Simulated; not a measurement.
Sb2Pt:
```cif
data_Pt4Sb8
_chemical_formula_sum 'Sb8 Pt4'
_space_group_name_H-M_alt 'P 1'
_space_group_IT_number 1
_cell_length_a 6.55315
_cell_length_b 6.55315
_cell_length_c 6.55315
_cell_angle_alpha 90.000
_cell_angle_beta 90.000
_cell_angle_gamma 90.000
loop_
_space_group_symop_operation_xyz
  'x, y, z'
loop_
_atom_site_label
_atom_site_type_symbol
_atom_site_fract_x
_atom_site_fract_y
_atom_site_fract_z
_atom_site_occupancy
Sb1 Sb 0.37494 0.12506 0.87494 1
Sb2 Sb 0.62506 0.87494 0.12506 1
Sb3 Sb 0.12506 0.87494 0.37494 1
Sb4 Sb 0.87494 0.12506 0.62506 1
Sb5 Sb 0.87494 0.37494 0.12506 1
Sb6 Sb 0.12506 0.62506 0.87494 1
Sb7 Sb 0.62506 0.62506 0.62506 1
Sb8 Sb 0.37494 0.37494 0.37494 1
Pt1 Pt 0.00000 0.50000 0.50000 1
Pt2 Pt 0.50000 0.50000 0.00000 1
Pt3 Pt 0.50000 0.00000 0.50000 1
Pt4 Pt 0.00000 0.00000 0.00000 1
```

Relaxed with PBE.

Problem. Which orbitals make up the states near the Fermi level in PBE (plane waves, PAW)?

Solution. Within 0.5 eV of the Fermi level: Sb 5p 66 %, Pt 5d 18 %, Sb 5s 10 %. Projections are on Löwdin-orthogonalised atomic valence shells; empty p or d shells of many metals are not among them.

Problem. Tabulate the density of states.

Solution. States/eV per cell of 12 atoms, in 0.25 eV bins, energy from the Fermi level.

```
E (eV)  total  Sb 5p  Pt 5d  Sb 5s
------  -----  -----  -----  -----
-7.85    0.42   0.03   0.03   0.34
-7.60    0.21   0.01   0.01   0.19
-7.35    0.03   0.00   0.00   0.02
-7.10    0.00   0.00   0.00   0.00
-6.85    0.00   0.00   0.00   0.00
-6.60    0.00   0.00   0.00   0.00
-6.35    0.00   0.00   0.00   0.00
-6.10    0.00   0.00   0.00   0.00
-5.85    1.55   0.97   0.27   0.04
-5.60   14.70   7.93   4.13   0.69
-5.35    9.02   4.81   3.10   0.34
-5.10   14.15   6.61   6.52   0.29
-4.85   16.55   5.55  10.41   0.20
-4.60   11.19   3.36   7.37   0.17
-4.35    7.27   2.32   4.27   0.29
-4.10   11.26   3.21   6.95   0.55
-3.85   16.91   4.09  11.56   0.67
-3.60   24.34   3.08  20.00   0.50
-3.35   29.55   1.81  26.52   0.42
-3.10   11.47   1.05   9.64   0.42
-2.85   12.92   2.91   8.52   0.84
-2.60    9.55   3.71   4.71   0.72
-2.35    4.90   2.47   1.97   0.26
-2.10    7.51   3.88   3.08   0.30
-1.85   10.52   6.04   3.51   0.53
-1.60    9.94   6.71   2.21   0.53
-1.35    5.19   3.79   0.88   0.23
-1.10    6.73   5.04   1.00   0.27
-0.85    7.71   6.11   0.85   0.26
-0.60    8.28   6.61   0.76   0.32
-0.35    3.08   2.45   0.23   0.13
-0.10    1.79   1.41   0.14   0.10
0.15     1.42   0.65   0.47   0.23
0.40     3.22   1.63   0.92   0.50
0.65     5.75   3.10   1.47   0.85
0.90     5.30   2.99   1.25   0.72
1.15     5.11   3.08   1.05   0.63
1.40     5.79   3.69   1.07   0.59
1.65     5.28   3.52   0.91   0.45
1.90     5.19   3.48   0.89   0.37
2.15     6.12   4.17   0.99   0.42
2.40     5.94   4.08   0.88   0.34
2.65     5.48   3.78   0.79   0.26
2.90     5.46   3.86   0.64   0.22
3.15    10.61   7.77   1.07   0.36
3.40     9.88   7.27   0.84   0.33
3.65     6.51   4.79   0.46   0.21
3.90     4.91   3.64   0.30   0.14
4.15     3.64   2.51   0.19   0.10
4.40     3.77   2.05   0.15   0.16
4.65     5.87   2.48   0.16   0.29
```

Space group Pa-3. Symmetry was held in the PBE relaxation. The run is not spin-polarised. The measured gap is 0.11 eV (0 K or low temperature; as given in Y. Saeed, N. Singh, D. Parker et al., Journal of Applied Physics (2013), arXiv:1402.4256), which this level misses. Spin–orbit coupling is left out wherever it is not named.

Potentials: the later of the program's two PAW sets.
